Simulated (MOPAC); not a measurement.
# C5H9N (pivalonitrile): PM7

Wanted: a structure relaxation of C5H9N (pivalonitrile). 

The results are computed with MOPAC 23.2.5.

14 further runs of the same task are left out: 1 that didn't finish, 13 set aside as unsound or not needed.

**What was measured.**

NIST CCCBDB quotes, for the gas: dipole moment 3.95 D.

From CRC Handbook of Chemistry and Physics, for the gas at 298.15 K: heat of formation -0.5 kcal/mol.

The runs below are set against these values where they give the same quantity.

### Step 1. The structure to begin with

C5H9N: 15 atoms, total charge 0, spin state singlet. As SMILES, `CC(C)(C)C#N`. All atoms were displaced at random from a relaxed shape. The run starts from this shape.

Bond lengths: C1–C2 1.517 Å, C2–C3 1.529 Å, C2–C4 1.515 Å, C2–C5 1.448 Å, C5–N6 1.143 Å, C1–H7 1.115 Å, C1–H8 1.082 Å, C1–H9 1.092 Å, C3–H10 1.104 Å, C3–H11 1.100 Å, C3–H12 1.074 Å, C4–H13 1.098 Å, C4–H14 1.077 Å, C4–H15 1.108 Å. Some angles: C1–C2–C3 109.9°, C1–C2–C4 111.2°, C1–C2–C5 108.2°, C3–C2–C4 110.4°, C3–C2–C5 107.4°, C4–C2–C5 109.7°, C2–C5–N6 179.1°, C2–C1–H7 109.7°, C2–C1–H8 111.1°, C2–C1–H9 112.3°.

### Step 2. A structure relaxation at PM7

c5h9n.mop

```
CYCLES=300 BONDS DISP GNORM=0.01 MULLIK PM7 AUX(PRECISION=9) THREADS=1
C5H9N

C     -0.569045    -0.541126     1.247528
C     -0.066810     0.181580     0.011824
C      1.461742     0.160966    -0.016760
C     -0.627516    -0.439915    -1.251020
C     -0.479930     1.566337     0.099723
N     -0.817705     2.656734     0.155071
H     -0.255697    -1.610482     1.211056
H     -1.649630    -0.520621     1.298088
H     -0.166162    -0.115953     2.168783
H      1.849455     0.690852    -0.903723
H      1.840007    -0.869751    -0.091414
H      1.893557     0.592157     0.867495
H     -0.298312     0.116682    -2.138811
H     -0.325915    -1.469461    -1.346707
H     -1.735050    -0.418929    -1.247070
```

Started as:

```bash
mopac c5h9n.mop
```

c5h9n.out:

```text
MOPAC v23.2.5
PM7 CALCULATION RESULTS
[...]
 *  GNORM      - EXIT WHEN GRADIENT NORM DROPS BELOW 0.010
[...]
           Empirical Formula: C5 H9 N  =    15 atoms
      MOLECULAR POINT GROUP   :   C3v
[...]
 CYCLE:     1 TIME:   0.008 TIME LEFT:  2.00D  GRAD.:    66.860 HEAT:  3.029165
[...]
 CYCLE:    55 TIME:   0.000 TIME LEFT:  2.00D  GRAD.:     0.019 HEAT:  1.465685
[...]
     SCF FIELD WAS ACHIEVED
[...]
                              SUM =          1.46568 KCAL/MOL = FINAL HEAT OF FORMATION
          TOTAL ENERGY            =       -921.94921 EV
          ELECTRONIC ENERGY       =      -3885.46283 EV
          CORE-CORE REPULSION     =       2963.51363 EV
          COSMO AREA              =        135.71 SQUARE ANGSTROMS
          COSMO VOLUME            =        128.14 CUBIC ANGSTROMS
          GRADIENT NORM           =          0.01942          =       0.00501 PER ATOM
          IONIZATION POTENTIAL    =         12.195841 EV
          HOMO LUMO ENERGIES (EV) =        -12.196  1.328
          NO. OF FILLED LEVELS    =         17
          MOLECULAR WEIGHT        =         83.1328         POINT GROUP:  C3v
[...]
              NET ATOMIC CHARGES AND DIPOLE CONTRIBUTIONS
  ATOM NO.   TYPE          CHARGE      No. of ELECS.   s-Pop       p-Pop
    1          C          -0.457019        4.4570     1.05843     3.39859
    2          C           0.131344        3.8687     1.03806     2.83059
    3          C          -0.456998        4.4570     1.05841     3.39858
    4          C          -0.457040        4.4570     1.05841     3.39863
    5          C           0.092897        3.9071     1.13849     2.76861
    6          N          -0.268546        5.2685     1.83082     3.43773
    7          H           0.157607        0.8424     0.84239
    8          H           0.157086        0.8429     0.84291
    9          H           0.157092        0.8429     0.84291
   10          H           0.157073        0.8429     0.84293
   11          H           0.157619        0.8424     0.84238
   12          H           0.157090        0.8429     0.84291
[...]
 DIPOLE           X         Y         Z       TOTAL
 POINT-CHG.     1.105    -3.547    -0.203     3.721
 HYBRID         0.093    -0.300    -0.017     0.314
 SUM            1.198    -3.847    -0.220     4.035
[...]
 * JOB ENDED NORMALLY *
[...]
```

It took 0.18 s on 1 thread of Arm Neoverse V1, shared host.

The path in brief:

| step | energy from the first frame kept (eV) | largest force (eV/Å) |
| --- | --- | --- |
| 0 | 0.0000 | 1.9136 |
| 3 | -0.0600 | 0.2327 |
| 6 | -0.0666 | 0.0668 |
| 9 | -0.0673 | 0.0791 |
| 12 | -0.0676 | 0.0238 |
| 15 | -0.0677 | 0.0191 |
| 18 | -0.0678 | 0.0115 |
| 21 | -0.0678 | 0.0040 |
| 24 | -0.0678 | 0.0030 |
| 27 | -0.0678 | 0.0035 |
| 30 | -0.0678 | 0.0021 |
| 33 | -0.0678 | 0.0016 |
| 36 | -0.0678 | 0.0012 |
| 39 | -0.0678 | 0.0011 |
| 42 | -0.0678 | 0.0005 |
| 45 | -0.0678 | 0.0023 |
| 48 | -0.0678 | 0.0005 |
| 51 | -0.0678 | 0.0004 |
| 54 | -0.0678 | 0.0004 |

After the run. Bond lengths: C1–C2 1.537 Å, C2–C3 1.536 Å, C2–C4 1.536 Å, C2–C5 1.461 Å, C5–N6 1.156 Å, C1–H7 1.096 Å, C1–H8 1.097 Å, C1–H9 1.097 Å, C3–H10 1.097 Å, C3–H11 1.096 Å, C3–H12 1.097 Å, C4–H13 1.097 Å, C4–H14 1.096 Å, C4–H15 1.097 Å. Some angles: C1–C2–C3 110.3°, C1–C2–C4 110.3°, C1–C2–C5 108.6°, C3–C2–C4 110.3°, C3–C2–C5 108.6°, C4–C2–C5 108.6°, C2–C5–N6 180.0°, C2–C1–H7 111.1°, C2–C1–H8 111.6°, C2–C1–H9 111.6°.

### Step 3. Outcome

At PM7:

```
               quantity         value
total energy at the end  -33.88101 Eh
          dipole moment        4.04 D
            HOMO energy     -12.20 eV
            LUMO energy       1.33 eV
          HOMO–LUMO gap      13.52 eV
      dispersion energy  -3.72 kJ/mol
      heat of formation  1.5 kcal/mol
```

At the final geometry: Bond lengths: C1–C2 1.537 Å, C2–C3 1.536 Å, C2–C4 1.536 Å, C2–C5 1.461 Å, C5–N6 1.156 Å, C1–H7 1.096 Å, C1–H8 1.097 Å, C1–H9 1.097 Å, C3–H10 1.097 Å, C3–H11 1.096 Å, C3–H12 1.097 Å, C4–H13 1.097 Å, C4–H14 1.096 Å, C4–H15 1.097 Å. Some angles: C1–C2–C3 110.3°, C1–C2–C4 110.3°, C1–C2–C5 108.6°, C3–C2–C4 110.3°, C3–C2–C5 108.6°, C4–C2–C5 108.6°, C2–C5–N6 180.0°, C2–C1–H7 111.1°, C2–C1–H8 111.6°, C2–C1–H9 111.6°. The optimisation took 54 steps and changed the energy by -0.068 eV. The measured dipole moment is 3.95 D (NIST CCCBDB); the computed value is 0.09 D (2.2 %) too high. The measured heat of formation at 298 K is -0.5 kcal/mol (CRC Handbook of Chemistry and Physics); the method is off by +2.0 kcal/mol.
